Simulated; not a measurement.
## Property card for C

C (diamond, Fd-3m), a = 3.5536 Å, b = 3.5536 Å, c = 3.5536 Å, α = 90.00°, β = 90.00°, γ = 90.00°; the cell used has 2 atoms.

Space group Fd-3m (No. 227), diamond; conventional cell a = 3.554 Å, b = 3.554 Å, c = 3.554 Å, α = 90.00°, β = 90.00°, γ = 90.00°.

Method: DFT-PBEsol with PAW potentials. The cell and atoms are relaxed at this level. Other levels are named where they apply.

Cell and energy:

* **Volume per atom**: 5.61 Å³
* **Density**: 3.56 g/cm³

Electronic structure:

- Band gap = 4.03 eV (indirect)
- Valence-band maximum = at Γ
- Conduction-band minimum = on the Γ–X line, 73 % of the way from Γ (6 equivalent valleys)
- Smallest direct gap on the standard path = 5.57 eV
- Electron effective mass = 0.29, 0.29, 1.6 mₑ (principal values)
- Hole effective mass, band 1 of 3 at the edge = 0.52 along [100], 2.1 along [110], 0.68 along [111] (mₑ)
- Hole effective mass, band 2 of 3 at the edge = 0.29 along [100], 0.29 along [110], 0.68 along [111] (mₑ)
- Hole effective mass, band 3 of 3 at the edge = 0.29 along [100], 0.20 along [110], 0.17 along [111] (mₑ)
- HSE06 gap on the PBEsol cell = 5.31 eV

Mechanics:

* **Bulk modulus (Birch–Murnaghan fit)**: 449 GPa
* **Pressure derivative B′**: 3.7
* **Elastic constants (relaxed ions, GPa)**: C11 = 1070, C12 = 140, C44 = 573
* **Mechanical stability**: stable (all eigenvalues of C positive)
* **Hill bulk and shear moduli**: 450 and 527 GPa
* **Young's modulus**: 1140 GPa
* **Poisson's ratio**: 0.08
* **Debye temperature from the elastic constants**: 2230 K

Dielectric response:

- Electronic dielectric constant ε∞ (DFPT) = 5.87

Measured values beside these (the calculation is for a static lattice, so differences also hold thermal and zero-point effects unless the basis says static lattice):

| quantity | measured | PBEsol | basis and source |
|---|---|---|---|
| gap (eV) | 5.48 | 4.03; HSE06 5.31 | 0 K or low temperature; as given in arXiv:1206.3780 |
| a (Å) | 3.553 | 3.554 | static lattice; 0 K; static lattice: zero-point anharmonic expansion removed; as given in Daniel Mejia-Rodriguez, S. B. Trickey, Physical review. B. (2018), arXiv:1807.09216 |
| B₀ (GPa) | 455 | 449 | static lattice; 0 K; 0 K value with the zero-point phonon effect removed; as given in Daniel Mejia-Rodriguez, S. B. Trickey, Physical review. B. (2018), arXiv:1807.09216 |
| ε∞ | 5.70 | 5.87 | room temperature; 300 K; as given in Jonathan M. Skelton, David S. D. Gunn, Sebastian Metz et al., Journal of Chemical Theory and Computation (2020), arXiv:2005.00277 |
| G_Hill (GPa) | 534 | 527 | temperature not stated; as given in Cormac Toher, Corey Oses, Jose J. Plata et al., Physical Review Materials (2017), arXiv:1611.05714 |
| C11 (GPa) | 1080 | 1070 | 0 K or low temperature; as given in arXiv:2110.11888 |
| C12 (GPa) | 125 | 140 | 0 K or low temperature; as given in arXiv:2110.11888 |
| C44 (GPa) | 579 | 573 | 0 K or low temperature; as given in arXiv:2110.11888 |

Symmetry was held in the PBEsol relaxation.

Potentials: the earlier of the program's two PAW sets. The files were generated under PBE; for other functionals the program regenerates the frozen cores, and for LDA and PBEsol the local potential too.
